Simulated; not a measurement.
Cubic perovskite BaSnO3: how far can PBE be trusted?

Programs: an electronic-structure code.

```json
[
 {"property": "equilibrium lattice constant a (Å)", "PBE": "4.176", "HSE06": "4.122", "PBE0": "4.121", "reference": "4.116*", "PBE less reference": "+1.46 %"},
 {"property": "bulk modulus B0 (GPa)", "PBE": "133", "HSE06": "160", "PBE0": "161", "reference": "–", "PBE less reference": "–"},
 {"property": "cohesive energy (eV/atom)", "PBE": "5.05", "HSE06": "4.87", "PBE0": "4.88", "reference": "–", "PBE less reference": "–"},
 {"property": "band gap (eV), at the measured cell, all with SOC", "PBE": "1.01 (indirect)", "HSE06": "2.66", "PBE0": "3.38", "reference": "2.95*", "PBE less reference": "-1.94 eV"},
 {"property": "elastic constant C11 (GPa)", "PBE": "250", "HSE06": "293", "PBE0": "295", "reference": "–", "PBE less reference": "–"},
 {"property": "elastic constant C44 (GPa)", "PBE": "89.7", "HSE06": "104", "PBE0": "104", "reference": "–", "PBE less reference": "–"},
 {"property": "Voigt–Reuss–Hill shear modulus (GPa)", "PBE": "88.6", "HSE06": "102", "PBE0": "103", "reference": "–", "PBE less reference": "–"},
 {"property": "direct gap at Γ (eV), at the measured cell, all with SOC", "PBE": "1.44", "HSE06": "3.04", "PBE0": "3.75", "reference": "–", "PBE less reference": "–"}
]
```

PBE is well off the measurement for the lattice constant a (+1.46 %); band gap (-1.94 eV, at least halved by HSE06, PBE0). Where no measured value is used, PBE differs from HSE06 by -16.9 % in the bulk modulus; from HSE06 by +0.18 eV/atom in the cohesive energy; from HSE06 by -14.7 % in the elastic constant C11; from HSE06 by -13.7 % in the elastic constant C44; from HSE06 by -13.1 % in the Voigt–Reuss–Hill shear modulus; from HSE06 by -1.60 eV in the direct gap at Γ.

A star marks values at room or unstated temperature without corrections; heat and zero-point motion as a rule enlarge cells and lower moduli and gaps.

Called well off beyond 0.52 eV for the band gap (bounds picked here from the quality of each reference); against an uncorrected reference the lattice constant a is called beyond 0.5 % where a correction would as a rule widen the miss, else beyond 3 %.

Free atoms are spin-polarised, in the lowest state found; at levels without +SOC their spin–orbit coupling is left out.

Spin–orbit coupling is included in the two gap rows and left out in all others; its size isn't shown.

Differences are worked out from the printed values.

The references are measured values: lattice constant a temperature unstated, band gap temperature unstated.

Unless a row names a cell, each level is at its own relaxed cell.

Density-functional gaps are differences of (generalised) Kohn–Sham levels.

The program's density-functional and Hartree–Fock values are scalar-relativistic unless marked +SOC, with PAW data made under PBE.

References as tabulated in Lee et al. (2017), arXiv:1707.09778; Kim et al. (2012), arXiv:1207.0764.
